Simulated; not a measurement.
# BSi+ (triplet): the correlation ladder at distance Si1–B2 = 3.329 Å, cc-pVDZ

Aim: climb from Hartree-Fock through coupled cluster and multireference methods for BSi+ (triplet) at one geometry and basis, and see what each rung misses.

Program: an electronic-structure code, Gaussian basis. Level of theory: cc-pVDZ, core rule «outside noble gas», up to 6 orbitals frozen. These are calculated values, not measurements.

The runs, in order: UHF; CCSD(T) on ROHF; CCSD(T) on UHF; BCCD(T) on ROHF; CISD; CCSDT(Q) on ROHF; CCSDT(Q) on UHF; CASSCF and MRCISD+Q, 4 electrons in 4 orbitals; CASSCF and NEVPT2, 4 electrons in 4 orbitals; CASSCF and MRCISD+Q, 6 electrons in 8 orbitals; CASSCF and NEVPT2, 6 electrons in 8 orbitals; Full CI.

17 further runs of the same task are left out: 1 for a known fault of the program, 13 that didn't finish, 3 set aside as unsound or not needed.

**1. The system**

The geometry derives from a PBE0/def2-TZVP stationary point (not a proven minimum). One bond is set to the value named and the two fragments are kept rigid.

2 atoms, charge 1, spin multiplicity 3.

Atoms are counted from 1 here; the program's logs count them from 0.

No contacts short enough for the rule that draws bonds.

Geometry (Å):

```xyz
2
charge 1, multiplicity 3
Si    0.0000    0.0000    0.0000
B     0.0000    0.0000    3.3290
```

In the tables R marks a restricted open-shell determinant and U an unrestricted one; 'pair' is the active space of 4 electrons in 4 orbitals; 'valence' is the active space of 6 electrons in 8 orbitals; energies count from the table's Hartree-Fock row.

**2. UHF**

in.yaml

```yaml
crystal:
  periodic: [false, false, false]
  atoms:
    - {symbol: Si, position_ang: [0.000000, 0.000000, 0.000000]}
    - {symbol: B, position_ang: [0.000000, 0.000000, 3.329000]}
basis:
  gaussian: {orbitals: cc-pVDZ}
total_charge: 1
magnetization: {spin_polarized: true, initial_magnetization: 2}
hamiltonian: {xc: hf}
output: {orbitals: {seedname: orbitals}}
```

Command:

```bash
$ dft run in.yaml --threads 1 --pin off --events-out ev --progress --plain --max-ram 2393MiB
```

The program printed:

```text
Functional definition: HF
  name "HF"
  cite "Fock, Z. Phys. 61, 126 (1930) doi:10.1007/BF01340294"
  parent pbe
  exchange = exact_x
  correlation = 0
318 factors; integrals over basis functions are off by at most 8.3e-4 eV
mean field evaluation 1: about -8520.0676 eV, gradient 5.0e0 eV
mean field evaluation 2: about -8520.0892 eV, gradient 5.0e0 eV
mean field evaluation 4: about -8520.6018 eV, gradient 1.3e0 eV
mean field evaluation 8: about -8520.8042 eV, gradient 2.0e-1 eV
mean field evaluation 16: about -8514.3593 eV, gradient 1.3e1 eV
mean field evaluation 32: about -8520.7899 eV, gradient 3.3e-1 eV
mean field evaluation 64: about -8520.6830 eV, gradient 6.8e-1 eV
mean field evaluation 96: about -8520.6311 eV, gradient 1.0e0 eV
mean field evaluation 128: about -8520.7864 eV, gradient 6.9e-1 eV
mean field evaluation 160: about -8519.9341 eV, gradient 1.3e-1 eV
mean field evaluation 192: about -8519.8840 eV, gradient 3.2e-1 eV
mean field evaluation 224: about -8520.4556 eV, gradient 2.0e0 eV
mean field evaluation 256: about -8500.2429 eV, gradient 1.9e1 eV
mean field evaluation 288: about -8518.0529 eV, gradient 2.8e-1 eV
mean field evaluation 320: about -8517.6406 eV, gradient 1.0e0 eV
mean field -8520.80698195 eV, -313.1338809761 hartree, gradient 2.3e-5 eV, S^2 2.047195; 13 other end points of the search recorded, 0 dependent functions left out
reference -8520.80698195 eV, -313.1338809761 hartree; 10, 8 occupied and 22, 24 virtual orbitals, 318 factors
Total energy: -8520.80698195 eV, -313.1338809761 hartree
```

Run time: 0.93 s. Hardware: 1 thread of Arm Neoverse V1, shared host.

From the report: ⟨S²⟩ of the determinant 2.047 (pure triplet: 2.00).

**3. CCSD(T) on ROHF**

in.yaml

```yaml
crystal:
  periodic: [false, false, false]
  atoms:
    - {symbol: Si, position_ang: [0.000000, 0.000000, 0.000000]}
    - {symbol: B, position_ang: [0.000000, 0.000000, 3.329000]}
basis:
  gaussian: {orbitals: cc-pVDZ}
total_charge: 1
magnetization: {spin_polarized: false, initial_magnetization: 2}
correlation: {method: ccsd_t, electrons: outside_noble_gas}
```

The command is unchanged.

The program printed (excerpt; [...] marks lines left out):

```text
Functional definition: HF
  name "HF"
  cite "Fock, Z. Phys. 61, 126 (1930) doi:10.1007/BF01340294"
  parent pbe
[...]
318 factors; integrals over basis functions are off by at most 8.3e-4 eV
[...]
mean field -8520.58235728 eV, -313.1256261718 hartree, gradient 2.9e-6 eV, S^2 2.000000; 18 other end points of the search recorded, 0 dependent functions left out
[...]
determinant -8520.58235728 eV, -313.1256261718 hartree, with singles and doubles -8524.05994790 eV, -313.2534252700 hartree
determinant -8519.76167380 eV, -313.0954666101 hartree, with singles and doubles -8523.11749041 eV, -313.2187905961 hartree
determinant -8519.65571382 eV, -313.0915726528 hartree, with singles and doubles -8522.93753414 eV, -313.2121773251 hartree
determinant -8519.44943057 eV, -313.0839918834 hartree, with singles and doubles -8522.73414494 eV, -313.2047029098 hartree
determinant -8519.39244232 eV, -313.0818976037 hartree, with singles and doubles -8523.07514918 eV, -313.2172345847 hartree
determinant -8517.84933309 eV, -313.0251893854 hartree, with singles and doubles -8521.63807347 eV, -313.1644230261 hartree
6 core orbitals not correlated: weight in the atoms' cores, before any rotation towards them, 1.000 or more for the frozen orbitals, at most 0.000 for the correlated occupied ones
reference -8520.58235728 eV, -313.1256261718 hartree; 4, 2 occupied and 22, 24 virtual orbitals, 318 factors
second order -2.22536072 eV of doubles, -0.11266627 eV of singles
cycle   1  -3.02567498 eV  change   -6.9e-1 eV  update   8.9e-2
[...]
cycle  15  -3.47550295 eV  change   -1.3e-6 eV  update   2.4e-6
perturbative correction -0.08168712 eV, -0.0030019463 hartree
WARN: these amplitudes may be one of several solutions (largest doubles amplitude 0.12, level shift 0.07 eV)
Total energy: -8524.13954735 eV, -313.2563504956 hartree
```

Wall time 3.1 s (1 thread of Arm Neoverse V1, shared host).

From the report: correlation -3.5572 eV; T1 0.042; largest double amplitude 0.12. The report flags that the cluster equations may have other roots.

**4. CCSD(T) on UHF**

Edit in.yaml of step 3 so:

```diff
@@ -8,3 +8,3 @@
 total_charge: 1
-magnetization: {spin_polarized: false, initial_magnetization: 2}
+magnetization: {spin_polarized: true, initial_magnetization: 2}
 correlation: {method: ccsd_t, electrons: outside_noble_gas}
```

Same command.

The program printed (excerpt; [...] marks lines left out):

```text
Functional definition: HF
  name "HF"
  cite "Fock, Z. Phys. 61, 126 (1930) doi:10.1007/BF01340294"
  parent pbe
[...]
318 factors; integrals over basis functions are off by at most 8.3e-4 eV
[...]
mean field -8520.80698195 eV, -313.1338809761 hartree, gradient 2.4e-6 eV, S^2 2.047195; 27 other end points of the search recorded, 0 dependent functions left out
determinant -8520.80698195 eV, -313.1338809761 hartree, with singles and doubles -8524.06474105 eV, -313.2536014151 hartree
determinant -8519.98396608 eV, -313.1036357007 hartree, with singles and doubles -8523.10811439 eV, -313.2184460336 hartree
determinant -8519.92698926 eV, -313.1015418413 hartree, with singles and doubles -8523.17863692 eV, -313.2210376887 hartree
determinant -8519.90414320 eV, -313.1007022642 hartree, with singles and doubles -8522.93986556 eV, -313.2122630031 hartree
[...]
determinant -8517.97302084 eV, -313.0297348265 hartree, with singles and doubles -8521.63291553 eV, -313.1642334754 hartree
determinant -8517.66323295 eV, -313.0183503316 hartree, with singles and doubles -8519.48494847 eV, -313.0852971421 hartree
determinant -8517.47295234 eV, -313.0113576478 hartree, with singles and doubles -8519.31994130 eV, -313.0792332402 hartree
6 core orbitals not correlated: weight in the atoms' cores, before any rotation towards them, 1.000 or more for the frozen orbitals, at most 0.000 for the correlated occupied ones
reference -8520.80698195 eV, -313.1338809761 hartree; 4, 2 occupied and 22, 24 virtual orbitals, 318 factors
second order -2.10373592 eV of doubles, -0.00000000 eV of singles
cycle   1  -3.25542255 eV  change    2.3e-3 eV  update   3.1e-3
[...]
cycle  12  -3.25646293 eV  change   -1.4e-7 eV  update   9.6e-7
perturbative correction -0.07508386 eV, -0.0027592809 hartree
Total energy: -8524.13852873 eV, -313.2563130624 hartree
```

Wall time 3.6 s (1 thread of Arm Neoverse V1, shared host).

From the report: ⟨S²⟩ of the determinant 2.047 (pure triplet: 2.00); correlation -3.3315 eV; T1 0.038; largest double amplitude 0.11.

**5. BCCD(T) on ROHF**

Edit in.yaml of step 4 so:

```diff
@@ -8,3 +8,3 @@
 total_charge: 1
-magnetization: {spin_polarized: true, initial_magnetization: 2}
-correlation: {method: ccsd_t, electrons: outside_noble_gas}
+magnetization: {spin_polarized: false, initial_magnetization: 2}
+correlation: {method: bccd_t, electrons: outside_noble_gas}
```

The command is unchanged.

The program printed (excerpt; [...] marks lines left out):

```text
Functional definition: HF
  name "HF"
  cite "Fock, Z. Phys. 61, 126 (1930) doi:10.1007/BF01340294"
  parent pbe
[...]
318 factors; integrals over basis functions are off by at most 8.3e-4 eV
[...]
mean field -8520.58235728 eV, -313.1256261718 hartree, gradient 2.9e-6 eV, S^2 2.000000; 18 other end points of the search recorded, 0 dependent functions left out
[...]
determinant -8520.58235728 eV, -313.1256261718 hartree, with singles and doubles -8524.05994790 eV, -313.2534252700 hartree
determinant -8519.76167380 eV, -313.0954666101 hartree, with singles and doubles -8523.11749041 eV, -313.2187905961 hartree
determinant -8519.65571382 eV, -313.0915726528 hartree, with singles and doubles -8522.93753414 eV, -313.2121773251 hartree
determinant -8519.44943057 eV, -313.0839918834 hartree, with singles and doubles -8522.73414494 eV, -313.2047029098 hartree
determinant -8519.39244232 eV, -313.0818976037 hartree, with singles and doubles -8523.07514918 eV, -313.2172345847 hartree
determinant -8517.84933309 eV, -313.0251893854 hartree, with singles and doubles -8521.63807347 eV, -313.1644230261 hartree
6 core orbitals not correlated: weight in the atoms' cores, before any rotation towards them, 1.000 or more for the frozen orbitals, at most 0.000 for the correlated occupied ones
reference -8520.58235728 eV, -313.1256261718 hartree; 4, 2 occupied and 22, 24 virtual orbitals, 318 factors
second order -2.22536072 eV of doubles, -0.11266627 eV of singles
cycle   1  -3.04442978 eV  change   -7.1e-1 eV  update   8.9e-2
[...]
cycle  15  -3.48159172 eV  change    4.1e-6 eV  update   2.9e-6
perturbative correction -0.07795544 eV, -0.0028648096 hartree
WARN: these amplitudes may be one of several solutions (largest doubles amplitude 0.08, level shift 0.07 eV)
Total energy: -8524.14190444 eV, -313.2564371174 hartree
```

It took 3.3 s on 1 thread of Arm Neoverse V1, shared host.

From the report: correlation -3.5595 eV; largest double amplitude 0.08. The report flags that the cluster equations may have other roots.

**6. CISD**

Edit in.yaml of step 5 so:

```diff
@@ -9,2 +9,2 @@
 magnetization: {spin_polarized: false, initial_magnetization: 2}
-correlation: {method: bccd_t, electrons: outside_noble_gas}
+correlation: {active_space: {ras: {orbitals: [2, 2, 22], electrons: 6, max_holes: 2, max_particles: 2}, fixed_orbitals: true}}
```

Same command.

The program printed (excerpt; [...] marks lines left out):

```text
Functional definition: HF
  name "HF"
  cite "Fock, Z. Phys. 61, 126 (1930) doi:10.1007/BF01340294"
  parent pbe
[...]
318 factors; integrals over basis functions are off by at most 8.3e-4 eV
[...]
mean field -8520.58235728 eV, -313.1256261718 hartree, gradient 2.9e-6 eV, S^2 2.000000; 15 other end points of the search recorded, 0 dependent functions left out
reference -8520.58235728 eV, -313.1256261718 hartree; 10, 8 occupied and 22, 24 virtual orbitals, 318 factors
state -8523.85079819 eV, -313.2457391599 hartree
Total energy: -8523.85079819 eV, -313.2457391599 hartree
```

Wall time 1.3 s (1 thread of Arm Neoverse V1, shared host).

From the report: 5,296 determinants.

**7. CCSDT(Q) on ROHF**

Edit in.yaml of step 6 so:

```diff
@@ -9,2 +9,2 @@
 magnetization: {spin_polarized: false, initial_magnetization: 2}
-correlation: {active_space: {ras: {orbitals: [2, 2, 22], electrons: 6, max_holes: 2, max_particles: 2}, fixed_orbitals: true}}
+correlation: {method: ccsdt_q, electrons: outside_noble_gas}
```

Launched as before.

The program printed (excerpt; [...] marks lines left out):

```text
Functional definition: HF
  name "HF"
  cite "Fock, Z. Phys. 61, 126 (1930) doi:10.1007/BF01340294"
  parent pbe
[...]
570 factors; integrals over basis functions are off by at most 1.7e-7 eV
[...]
mean field -8520.58236608 eV, -313.1256264951 hartree, gradient 2.9e-6 eV, S^2 2.000000; 18 other end points of the search recorded, 0 dependent functions left out
[...]
determinant -8520.58236608 eV, -313.1256264951 hartree, with singles and doubles -8524.05996773 eV, -313.2534259988 hartree
determinant -8519.76169566 eV, -313.0954674138 hartree, with singles and doubles -8523.11752438 eV, -313.2187918445 hartree
determinant -8519.65573748 eV, -313.0915735224 hartree, with singles and doubles -8522.93757103 eV, -313.2121786808 hartree
determinant -8519.44943939 eV, -313.0839922075 hartree, with singles and doubles -8522.73417078 eV, -313.2047038594 hartree
determinant -8519.39246175 eV, -313.0818983178 hartree, with singles and doubles -8523.07517523 eV, -313.2172355418 hartree
determinant -8517.84934500 eV, -313.0251898230 hartree, with singles and doubles -8521.63809532 eV, -313.1644238291 hartree
6 core orbitals not correlated: weight in the atoms' cores, before any rotation towards them, 1.000 or more for the frozen orbitals, at most 0.000 for the correlated occupied ones
reference -8520.58236608 eV, -313.1256264951 hartree; 4, 2 occupied and 22, 24 virtual orbitals, 570 factors
second order -2.22537392 eV of doubles, -0.11266665 eV of singles
cycle   1  -3.02568748 eV  change   -6.9e-1 eV  update   9.2e-2
[...]
cycle  27  -3.59806473 eV  change   -3.2e-7 eV  update   2.0e-7
perturbative correction -0.00420964 eV, -0.0001547013 hartree
WARN: these amplitudes may be one of several solutions (largest doubles amplitude 0.12, level shift 0.07 eV)
Total energy: -8524.18464044 eV, -313.2580076362 hartree
```

Wall time 7.5 s (1 thread of Arm Neoverse V1, shared host).

From the report: correlation -3.6023 eV; T1 0.054; largest double amplitude 0.12. The report flags that the cluster equations may have other roots.

**8. CCSDT(Q) on UHF**

Edit in.yaml of step 7 so:

```diff
@@ -8,3 +8,3 @@
 total_charge: 1
-magnetization: {spin_polarized: false, initial_magnetization: 2}
+magnetization: {spin_polarized: true, initial_magnetization: 2}
 correlation: {method: ccsdt_q, electrons: outside_noble_gas}
```

Launched as before.

The program printed (excerpt; [...] marks lines left out):

```text
Functional definition: HF
  name "HF"
  cite "Fock, Z. Phys. 61, 126 (1930) doi:10.1007/BF01340294"
  parent pbe
[...]
570 factors; integrals over basis functions are off by at most 1.7e-7 eV
[...]
mean field -8520.80699142 eV, -313.1338813245 hartree, gradient 2.5e-6 eV, S^2 2.047195; 27 other end points of the search recorded, 0 dependent functions left out
determinant -8520.80699142 eV, -313.1338813245 hartree, with singles and doubles -8524.06476046 eV, -313.2536021283 hartree
determinant -8519.98398749 eV, -313.1036364878 hartree, with singles and doubles -8523.10814895 eV, -313.2184473037 hartree
determinant -8519.92700205 eV, -313.1015423115 hartree, with singles and doubles -8523.17866417 eV, -313.2210386904 hartree
determinant -8519.90416626 eV, -313.1007031116 hartree, with singles and doubles -8522.93990267 eV, -313.2122643670 hartree
[...]
determinant -8517.97303413 eV, -313.0297353146 hartree, with singles and doubles -8521.63293131 eV, -313.1642340554 hartree
determinant -8517.66324329 eV, -313.0183507114 hartree, with singles and doubles -8519.48497062 eV, -313.0852979561 hartree
determinant -8517.47296422 eV, -313.0113580846 hartree, with singles and doubles -8519.31996568 eV, -313.0792341363 hartree
6 core orbitals not correlated: weight in the atoms' cores, before any rotation towards them, 1.000 or more for the frozen orbitals, at most 0.000 for the correlated occupied ones
reference -8520.80699142 eV, -313.1338813245 hartree; 4, 2 occupied and 22, 24 virtual orbitals, 570 factors
second order -2.10374794 eV of doubles, -0.00000000 eV of singles
cycle   1  -2.76906402 eV  change   -6.7e-1 eV  update   9.1e-2
[...]
cycle  26  -3.37323947 eV  change   -3.1e-7 eV  update   2.8e-7
perturbative correction -0.00436341 eV, -0.0001603523 hartree
Total energy: -8524.18459431 eV, -313.2580059410 hartree
```

Wall time 8 s (1 thread of Arm Neoverse V1, shared host).

From the report: ⟨S²⟩ of the determinant 2.047 (pure triplet: 2.00); correlation -3.3776 eV; T1 0.051; largest double amplitude 0.12.

**9. CASSCF and MRCISD+Q, 4 electrons in 4 orbitals**

in.yaml

```yaml
crystal:
  periodic: [false, false, false]
  atoms:
    - {symbol: Si, position_ang: [0.000000, 0.000000, 0.000000]}
    - {symbol: B, position_ang: [0.000000, 0.000000, 3.329000]}
basis:
  gaussian: {orbitals: cc-pVDZ}
total_charge: 1
magnetization: {spin_polarized: false, initial_magnetization: 2}
correlation: {method: fic_mrcisd_q, electrons: outside_noble_gas, active_space: {window: {electrons: 4, orbitals: 4}}}
```

Launched as before.

The program printed (excerpt; [...] marks lines left out):

```text
Functional definition: HF
  name "HF"
  cite "Fock, Z. Phys. 61, 126 (1930) doi:10.1007/BF01340294"
  parent pbe
[...]
318 factors; integrals over basis functions are off by at most 8.3e-4 eV
[...]
mean field -8520.58235728 eV, -313.1256261718 hartree, gradient 2.9e-6 eV, S^2 2.000000; 15 other end points of the search recorded, 0 dependent functions left out
reference -8520.58235728 eV, -313.1256261718 hartree; 10, 8 occupied and 22, 24 virtual orbitals, 318 factors
state -8521.12384937 eV, -313.1455256392 hartree
contracted CI cycle   1: correlation 0.00000000 eV, 0.0000000000 hartree, residual 9.13e0 eV
contracted CI cycle   2: correlation -2.59845997 eV, -0.0954916428 hartree, residual 2.08e0 eV
contracted CI cycle   3: correlation -2.75546772 eV, -0.1012615709 hartree, residual 8.34e-1 eV
contracted CI cycle   4: correlation -2.77851856 eV, -0.1021086737 hartree, residual 3.63e-1 eV
[...]
contracted CI cycle  10: correlation -2.89724685 eV, -0.1064718579 hartree, residual 9.05e-3 eV
contracted CI cycle  11: correlation -2.89724949 eV, -0.1064719550 hartree, residual 3.65e-3 eV
contracted CI cycle  12: correlation -2.89724992 eV, -0.1064719706 hartree, residual 1.57e-3 eV
contracted CI cycle  13: correlation -2.89724999 eV, -0.1064719734 hartree, residual 5.50e-4 eV
contracted CI cycle  14: correlation -2.89725000 eV, -0.1064719738 hartree, residual 2.07e-4 eV
state -8520.98005506 eV, -313.1402412957 hartree; corrected -8524.23315132 eV, -313.2597903782 hartree
state -8520.98012079 eV, -313.1402437113 hartree; corrected -8524.23573764 eV, -313.2598854237 hartree
the orbitals are reached from a further start. From the first start the search ends at -8521.12346666 eV, -313.1455115750 hartree
WARN: the results are in doubt because another end's mean lies 0.144 eV lower, and its corrected mean 0.012 eV higher
Total energy: -8524.23573764 eV, -313.2598854237 hartree
In doubt: another end's mean lies 0.144 eV lower, and its corrected mean 0.012 eV higher
```

It took 3.3 s on 1 thread of Arm Neoverse V1, shared host.

From the report: 18 determinants; active occupations 1.96, 1.00, 1.00, 0.05. The program marks this result as in doubt; its last lines say why.

**10. CASSCF and NEVPT2, 4 electrons in 4 orbitals**

Edit in.yaml of step 9 so:

```diff
@@ -9,2 +9,2 @@
 magnetization: {spin_polarized: false, initial_magnetization: 2}
-correlation: {method: fic_mrcisd_q, electrons: outside_noble_gas, active_space: {window: {electrons: 4, orbitals: 4}}}
+correlation: {method: sc_nevpt2, electrons: outside_noble_gas, active_space: {window: {electrons: 4, orbitals: 4}}}
```

Same command.

The program printed (excerpt; [...] marks lines left out):

```text
Functional definition: HF
  name "HF"
  cite "Fock, Z. Phys. 61, 126 (1930) doi:10.1007/BF01340294"
  parent pbe
[...]
318 factors; integrals over basis functions are off by at most 8.3e-4 eV
[...]
mean field -8520.58235728 eV, -313.1256261718 hartree, gradient 2.9e-6 eV, S^2 2.000000; 15 other end points of the search recorded, 0 dependent functions left out
reference -8520.58235728 eV, -313.1256261718 hartree; 10, 8 occupied and 22, 24 virtual orbitals, 318 factors
state -8521.12384937 eV, -313.1455256392 hartree
state -8521.12384937 eV, -313.1455256392 hartree; corrected -8523.02837082 eV, -313.2155155115 hartree
state -8520.98012079 eV, -313.1402437113 hartree
state -8520.98012079 eV, -313.1402437113 hartree; corrected -8522.99339258 eV, -313.2142300851 hartree
state -8521.12384937 eV, -313.1455256392 hartree; corrected -8523.02837082 eV, -313.2155155115 hartree
state -8520.98005506 eV, -313.1402412957 hartree
state -8520.98005506 eV, -313.1402412957 hartree; corrected -8522.98853548 eV, -313.2140515899 hartree
state -8521.12384937 eV, -313.1455256392 hartree; corrected -8523.02837082 eV, -313.2155155115 hartree
Total energy: -8523.02837082 eV, -313.2155155115 hartree
```

Run time: 2.6 s. Hardware: 1 thread of Arm Neoverse V1, shared host.

From the report: 16 determinants; active occupations 1.93, 1.00, 1.00, 0.08.

[end of part 1 of 2]
